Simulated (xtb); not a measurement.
xtb input (GFN2-xTB):

```bash
xtb mol.xyz --gfn 2 --ohess tight --chrg 0 --uhf 2
```
mol.xyz:
```
6

C     -0.63951516    -0.06233842    -0.01740148
C      0.66524373     0.05812009    -0.01249961
H     -1.25089536     0.85172012     0.12957445
H     -1.14427485    -0.99248877    -0.15080605
H      1.28370052    -0.83461181    -0.10321204
H      1.13641519     0.94531164     0.14195512
```

Output:

```
-----------------------------------------------------------
     |                   =====================                   |
     |                           x T B                           |
     |                   =====================                   |
     |                         S. Grimme                         |
     |          Mulliken Center for Theoretical Chemistry        |
     |                    University of Bonn                     |
      -----------------------------------------------------------

   xtb is free software: you can redistribute it and/or modify it under
   the terms of the GNU Lesser General Public License as published by
   the Free Software Foundation, either version 3 of the License, or
   (at your option) any later version.

   xtb is distributed in the hope that it will be useful,
   but WITHOUT ANY WARRANTY; without even the implied warranty of
   MERCHANTABILITY or FITNESS FOR A PARTICULAR PURPOSE.  See the
   GNU Lesser General Public License for more details.

   Cite this work as:
   * C. Bannwarth, E. Caldeweyher, S. Ehlert, A. Hansen, P. Pracht,
     J. Seibert, S. Spicher, S. Grimme, WIREs Comput. Mol. Sci., 2020, 11,
     e01493. DOI: 10.1002/wcms.1493

   for GFN2-xTB:
   * C. Bannwarth, S. Ehlert and S. Grimme., J. Chem. Theory Comput., 2019,
     15, 1652-1671. DOI: 10.1021/acs.jctc.8b01176
   for GFN1-xTB:
   * S. Grimme, C. Bannwarth, P. Shushkov, J. Chem. Theory Comput., 2017,
     13, 1989-2009. DOI: 10.1021/acs.jctc.7b00118
   for GFN0-xTB:
   * P. Pracht, E. Caldeweyher, S. Ehlert, S. Grimme, ChemRxiv, 2019, preprint.
     DOI: 10.26434/chemrxiv.8326202.v1
   for GFN-FF:
   * S. Spicher and S. Grimme, Angew. Chem. Int. Ed., 2020, 59, 15665-15673.
     DOI: 10.1002/anie.202004239

   for ALPB and GBSA implicit solvation:
   * S. Ehlert, M. Stahn, S. Spicher, S. Grimme, J. Chem. Theory Comput.,
     2021, 17, 4250-4261. DOI: 10.1021/acs.jctc.1c00471

   for ddCOSMO and CPCM-X implicit solvation:
   * M. Stahn, S. Ehlert, S. Grimme, J. Phys. Chem. A,
     2023, XX, XXXX-XXXX. DOI: 10.1021/acs.jpca.3c04382

   for DFT-D4:
   * E. Caldeweyher, C. Bannwarth and S. Grimme, J. Chem. Phys., 2017,
     147, 034112. DOI: 10.1063/1.4993215
   * E. Caldeweyher, S. Ehlert, A. Hansen, H. Neugebauer, S. Spicher,
     C. Bannwarth and S. Grimme, J. Chem. Phys., 2019, 150, 154122.
     DOI: 10.1063/1.5090222
   * E. Caldeweyher, J.-M. Mewes, S. Ehlert and S. Grimme, Phys. Chem. Chem. Phys.
     2020, 22, 8499-8512. DOI: 10.1039/D0CP00502A

   for sTDA-xTB:
   * S. Grimme and C. Bannwarth, J. Chem. Phys., 2016, 145, 054103.
     DOI: 10.1063/1.4959605

   in the mass-spec context:
   * V. Asgeirsson, C. Bauer and S. Grimme, Chem. Sci., 2017, 8, 4879.
[...]

           -------------------------------------------------
          |                Geometry Summary                 |
           -------------------------------------------------

      molecular mass/u    :       28.0532348
   center of mass at/Å    :        0.0084550      -0.0056867      -0.0021059
  moments of inertia/u·Å² :        0.3385132E+01   0.2037140E+02   0.2037264E+02
rotational constants/cm⁻¹ :        0.4979904E+01   0.8275145E+00   0.8274641E+00

 * 5 selected distances

     #   Z          #   Z                                           value/Å
     1   6 C        2   6 C                                       1.4173291 (max)
     1   6 C        3   1 H                                       1.0803488
     1   6 C        4   1 H                                       1.0803409 (min)
     2   6 C        5   1 H                                       1.0803684
     2   6 C        6   1 H                                       1.0803474

 * 2 distinct bonds (by element types)

   Z      Z             #   av. dist./Å        max./Å        min./Å
   1 H    6 C           4     1.0803514     1.0803684     1.0803409
   6 C    6 C           1     1.4173291     1.4173291     1.4173291

           -------------------------------------------------
          |               Frequency Printout                |
           -------------------------------------------------
 projected vibrational frequencies (cm⁻¹)
eigval :       -0.00    -0.00    -0.00    -0.00     0.00     0.00
eigval :      383.65   383.82   747.40   878.85   878.93  1238.30
eigval :     1345.48  1356.62  3011.12  3013.67  3013.78  3033.12
 reduced masses (amu)
   1:  4.07   2:  7.53   3:  9.68   4:  8.67   5:  8.95   6:  8.44   7:  3.17   8:  3.17
   9:  1.01  10:  3.82  11:  3.82  12:  9.17  13:  2.17  14:  3.50  15:  1.36  16:  2.10
  17:  2.10  18:  1.43
 IR intensities (km·mol⁻¹)
   1:  0.00   2:  0.00   3:  0.00   4:  0.00   5:  0.00   6:  0.00   7: 61.56   8: 61.52
   9:  0.00  10:  0.05  11:  0.05  12:  0.00  13:  5.98  14:  0.00  15:  0.05  16: 19.50
  17: 19.53  18: 22.37
 Raman intensities (Ä⁴*amu⁻¹)
   1:  0.00   2:  0.00   3:  0.00   4:  0.00   5:  0.00   6:  0.00   7:  0.00   8:  0.00
   9:  0.00  10:  0.00  11:  0.00  12:  0.00  13:  0.00  14:  0.00  15:  0.00  16:  0.00
  17:  0.00  18:  0.00
 output can be read by thermo (or use thermo option).
 writing <g98.out> molden fake output.
 recommended (thermochemical) frequency scaling factor: 1.0
           -------------------------------------------------
          |             Thermodynamic Functions             |
           -------------------------------------------------

d2d symmetry found (for desy threshold:  0.10E+00) used in thermo
Note: The following floating-point exceptions are signalling: IEEE_DENORMAL
normal termination of xtb

          ...................................................
          :                      SETUP                      :
          :.................................................:
          :  # frequencies                          12      :
          :  # imaginary freq.                       0      :
          :  linear?                             false      :
          :  only rotor calc.                    false      :
          :  symmetry                              d2d      :
          :  rotational number                       4      :
          :  scaling factor                  1.0000000      :
          :  rotor cutoff                   50.0000000 cm⁻¹ :
          :  imag. cutoff                  -20.0000000 cm⁻¹ :
          :.................................................:

    mode    ω/cm⁻¹     T·S(HO)/kcal·mol⁻¹    T·S(FR)/kcal·mol⁻¹   T·S(vib)
   ------------------------------------------------------------------------
   ------------------------------------------------------------------------

   temp. (K)  partition function   enthalpy   heat capacity  entropy
                                   cal/mol     cal/K/mol   cal/K/mol   J/K/mol
 298.15  VIB   1.50                  561.986      5.242      2.687
         ROT   716.                  888.752      2.981     16.044
         INT  0.107E+04             1450.739      8.223     18.731
         TR   0.144E+27             1481.254      4.968     35.913
         TOT                        2931.9926    13.1908    54.6440   228.6304

       T/K    H(0)-H(T)+PV         H(T)/Eh          T*S/Eh         G(T)/Eh
   ------------------------------------------------------------------------
    298.15    0.467243E-02    0.486063E-01    0.259631E-01    0.226432E-01
   ------------------------------------------------------------------------

         :::::::::::::::::::::::::::::::::::::::::::::::::::::
         ::                  THERMODYNAMIC                  ::
         :::::::::::::::::::::::::::::::::::::::::::::::::::::
         :: total free energy          -6.113199630575 Eh   ::
         ::.................................................::
         :: total energy               -6.135842785538 Eh   ::
         :: zero point energy           0.043933842081 Eh   ::
         :: G(RRHO) w/o ZPVE           -0.021290687118 Eh   ::
         :: G(RRHO) contrib.            0.022643154963 Eh   ::
         :::::::::::::::::::::::::::::::::::::::::::::::::::::

optimized geometry written to: xtbopt.xyz

           -------------------------------------------------
          | TOTAL ENERGY               -6.135842785538 Eh   |
          | TOTAL ENTHALPY             -6.087236515862 Eh   |
          | TOTAL FREE ENERGY          -6.113199630575 Eh   |
          | GRADIENT NORM               0.000029886336 Eh/α |
          | HOMO-LUMO GAP              11.237807637102 eV   |
           -------------------------------------------------

------------------------------------------------------------------------
------------------------------------------------------------------------
 total:
 SCF:
 ANC optimizer:
 analytical hessian:
```
